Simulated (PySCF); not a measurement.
Someone meant to run LC-WPBE/def2-TZVP, TDA (PySCF) on HLi, triplet, at the geometry of the source list (a higher spin typed on purpose: for a closed-shell molecule this is an excited state).

PySCF was given this input:
```python
from pyscf import gto, scf, dft, tdscf

mol = gto.Mole()
mol.atom = '''
    Li    0.409200    0.099800   -0.548300
    H    -0.409200   -0.099800    0.548300
'''
mol.basis = 'def2-tzvp'
mol.charge = 0
mol.spin = 2
mol.verbose = 4
mol.build()

mf = dft.UKS(mol)
mf.xc = 'lc_wpbe'
mf.kernel()
td = mf.TDA()
td.nstates = 5
td.analyze()
td.kernel()
```

Output, abridged:

```
damping factor = 0
level_shift factor = 0
DIIS = <class 'pyscf.scf.diis.CDIIS'>
diis_start_cycle = 1
diis_space = 8
diis_damp = 0
SCF conv_tol = 1e-09
SCF conv_tol_grad = None
SCF max_cycles = 50
direct_scf = True
direct_scf_tol = 1e-13
number electrons alpha = 3  beta = 1
XC library pyscf.dft.libxc version 7.1.2
    S. Lehtola, C. Steigemann, M. J. T. Oliveira, and M. A. L. Marques,  SoftwareX 7, 1–5 (2018)
XC functionals = lc_wpbe
    O. A. Vydrov and G. E. Scuseria,  J. Chem. Phys. 125, 234109 (2006)
radial grids:
    Treutler-Ahlrichs [JCP 102, 346 (1995); DOI:10.1063/1.469408] (M4) radial grids

becke partition: Becke, JCP 88, 2547 (1988); DOI:10.1063/1.454033
pruning grids: <function nwchem_prune>
grids dens level: 3
symmetrized grids: False
atomic radii adjust function: <function treutler_atomic_radii_adjust>
small_rho_cutoff = 0
Set gradient conv threshold to 3.16228e-05
tot grids = 23536
init E= -7.85396254650296

cycle= 1 E= -7.91751355324656  delta_E= -0.0636  |g|= 0.0881  |ddm|= 0.872
cycle= 2 E= -7.92831705811444  delta_E= -0.0108  |g|= 0.0217  |ddm|= 0.282
cycle= 3 E= -7.92940457423586  delta_E= -0.00109  |g|= 0.00445  |ddm|= 0.143
cycle= 4 E= -7.92950250087346  delta_E= -9.79e-05  |g|= 0.00216  |ddm|= 0.0496
cycle= 5 E= -7.92953436198625  delta_E= -3.19e-05  |g|= 0.000418  |ddm|= 0.0407
cycle= 6 E= -7.92953536715239  delta_E= -1.01e-06  |g|= 5.22e-05  |ddm|= 0.00739
cycle= 7 E= -7.929535379276  delta_E= -1.21e-08  |g|= 1.44e-05  |ddm|= 0.000649
cycle= 8 E= -7.92953538040804  delta_E= -1.13e-09  |g|= 4.55e-06  |ddm|= 0.000229
cycle= 9 E= -7.92953538053669  delta_E= -1.29e-10  |g|= 4.7e-07  |ddm|= 0.000113
Extra cycle  E= -7.92953538053728  delta_E= -5.92e-13  |g|= 1.97e-07  |ddm|= 4.94e-06
converged SCF energy = -7.92953538053728  <S^2> = 2.0000109  2S+1 = 3.0000073
Traceback (most recent call last):
  File "input.py", line 19, in <module>
  File "site-packages/pyscf/tdscf/uhf.py", line 573, in analyze
TypeError: unsupported operand type(s) for *: 'NoneType' and 'float'
```

**Question.** What went wrong, and how is it mended?

**Answer.** td.analyze() was called ahead of td.kernel(). The run stops with an error: `TypeError: unsupported operand type(s) for *: 'NoneType' and 'float'`. Mend: kernel first.
```diff
 td.nstates = 5
+td.kernel()
 td.analyze()
-td.kernel()
```
The mended run converges to -7.92954 Eh.
